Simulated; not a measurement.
# PH₄ (doublet): inputs that go wrong at distance P1–H2 = 1.519 Å

3 inputs are run for PH₄ (doublet) as typed; the log has to tell whether the result can be used and what must change.

Computed with an electronic-structure code, Gaussian basis. Level: the settings change from run to run.

15 further runs of the same task are left out: 11 that didn't finish, 4 set aside as unsound or not needed.

### 1 The geometry

The geometry derives from a PBE0/def2-TZVP stationary point (not a proven minimum). One bond is set to the value named and the two fragments are kept rigid.

5 atoms, charge 0, spin multiplicity 2.

Atoms are counted from 1 here; the program's logs count them from 0.

Bond lengths: P1–H2 1.519 Å, P1–H3 1.410 Å, P1–H4 1.410 Å, P1–H5 1.519 Å. Angles: H2–P1–H3 92.8°, H2–P1–H4 92.8°, H2–P1–H5 171.2°, H3–P1–H4 99.8°, H3–P1–H5 92.8°, H4–P1–H5 92.8°.

### 2 Input 1

Contents of in.yaml:

```yaml
crystal:
  periodic: [false, false, false]
  atoms:
    - {symbol: P, position_ang: [0.045627, 0.000000, 0.000000]}
    - {symbol: H, position_ang: [0.161577, 0.000000, -1.514668]}
    - {symbol: H, position_ang: [-0.862630, 1.078238, 0.000000]}
    - {symbol: H, position_ang: [-0.862630, -1.078238, 0.000000]}
    - {symbol: H, position_ang: [0.161577, 0.000000, 1.514668]}
basis:
  gaussian: {orbitals: def2-mTZVP}
magnetization: {spin_polarized: false, initial_magnetization: 1}
correlation: {active_space: {window: {electrons: 3, orbitals: 3}, states: [{multiplicity: 2, weights: [1, 1]}], root: 5}}
```

The run is started by

```
> dft run in.yaml --threads 1 --pin off --events-out ev --progress --plain --max-ram 2393MiB
```

The log of the run:

```text
Error: the active space averages no state 5, counted from zero
```

Wall time 0.03 s (1 thread of Intel Xeon Platinum 8259CL at 2.50GHz, shared host).

Diagnosis: The run was refused. The root asked for lies beyond the states averaged. Fix: average more states or name a lower root.

### 3 Input 2

Contents of in.yaml:

```yaml
crystal:
  periodic: [false, false, false]
  atoms:
    - {symbol: P, position_ang: [0.045627, 0.000000, 0.000000]}
    - {symbol: H, position_ang: [0.161577, 0.000000, -1.514668]}
    - {symbol: H, position_ang: [-0.862630, 1.078238, 0.000000]}
    - {symbol: H, position_ang: [-0.862630, -1.078238, 0.000000]}
    - {symbol: H, position_ang: [0.161577, 0.000000, 1.514668]}
basis:
  gaussian: {orbitals: 6-31G}
correlation: {active_space: {window: {electrons: 3, orbitals: 3}}}
accuracy: high
magnetization: {spin_polarized: true, initial_magnetization: 1}
```

Launched as before.

The log of the run:

```text
Error: invalid value for `correlation.active_space`: it starts from restricted Hartree–Fock orbitals; set hamiltonian.xc: hf without magnetization.spin_polarized
```

Wall time 0.03 s (1 thread of Intel Xeon Platinum 8259CL at 2.50GHz, shared host).

**Diagnosis.** The run was refused. An active space is asked on unrestricted orbitals. To mend it, drop spin_polarized: true.

### 4 Input 3

Contents of in.yaml:

```yaml
crystal:
  periodic: [false, false, false]
  atoms:
    - {symbol: P, position_ang: [0.024146, 0.000000, 0.000000]}
    - {symbol: H, position_ang: [0.085507, 0.000000, -0.801562]}
    - {symbol: H, position_ang: [-0.456504, 0.570604, 0.000000]}
    - {symbol: H, position_ang: [-0.456504, -0.570604, 0.000000]}
    - {symbol: H, position_ang: [0.085507, 0.000000, 0.801562]}
basis:
  gaussian: {orbitals: STO-3G, fitting: {mean_field: def2-universal-jkfit}}
magnetization: {spin_polarized: false, initial_magnetization: 1}
correlation: {method: ccsdtq, electrons: outside_noble_gas, diis_vectors: 4}
output: {forces: true}
```

Same command.

The log of the run (excerpt; [...] marks lines left out):

```text
Functional definition: HF
  name "HF"
  cite "Fock, Z. Phys. 61, 126 (1930) doi:10.1007/BF01340294"
  parent pbe
[...]
200 factors; integrals over basis functions are off by at most 8.1e-3 eV
[...]
mean field -9156.13977489 eV, -336.4819304726 hartree, gradient 8.9e-7 eV, S^2 0.750000; 0 other end points of the search recorded, 0 dependent functions left out
[...]
5 core orbitals not correlated: weight in the atoms' cores, before any rotation towards them, 1.000 or more for the frozen orbitals, at most 0.000 for the correlated occupied ones
reference -9156.13977489 eV, -336.4819304726 hartree; 5, 4 occupied and 3, 4 virtual orbitals, 200 factors
second order -0.61166462 eV of doubles, -0.03282746 eV of singles
cycle   1  -0.79205891 eV  change   -1.5e-1 eV  update   2.3e-2
[...]
cycle   8  -0.85167328 eV  change    5.0e-7 eV  update   5.6e-7
[...]
Total energy: -9156.99144817 eV, -336.5132288884 hartree
Atom 0 at     0.024146     0.000000     0.000000 Å, force   112.428940    -0.000000    -0.000000 eV/Å
Atom 1 at     0.085507     0.000000    -0.801562 Å, force     5.735893     0.000000   -77.206382 eV/Å
Atom 2 at    -0.456504     0.570604     0.000000 Å, force   -61.950363    77.787110     0.000000 eV/Å
Atom 3 at    -0.456504    -0.570604     0.000000 Å, force   -61.950363   -77.787110     0.000000 eV/Å
Atom 4 at     0.085507     0.000000     0.801562 Å, force     5.735893     0.000000    77.206382 eV/Å
Dipole moment:     0.007253    -0.000000     0.000000 e Å
```

It took 48 s on 1 thread of Intel Xeon Platinum 8259CL at 2.50GHz, shared host; peak memory 0.27 GiB.

What is wrong: The run converged, which proves nothing about the input. The coordinates are scaled by the bohr-ångström factor. The shortest distance is 0.75 Å, against 1.41 Å in the geometry of step 1. Its energy belongs to another geometry. Fix: restore the coordinates in ångström.

### 5 How the runs ended

| input | level | ended | cause | time |
| --- | --- | --- | --- | --- |
| 1 | CASSCF(3,3)/def2-mTZVP | refused | the root asked for lies beyond the states averaged | 0.03 s |
| 2 | CASSCF(3,3)/6-31G | refused | an active space is asked on unrestricted orbitals | 0.03 s |
| 3 | CCSDTQ on ROHF/STO-3G | converged | the coordinates are scaled by the bohr-ångström factor | 48 s |

2 refused, 1 converged. The input that converges on a wrong geometry or spin is the dangerous one: no error points at it, so geometry and ⟨S²⟩ have to be checked.
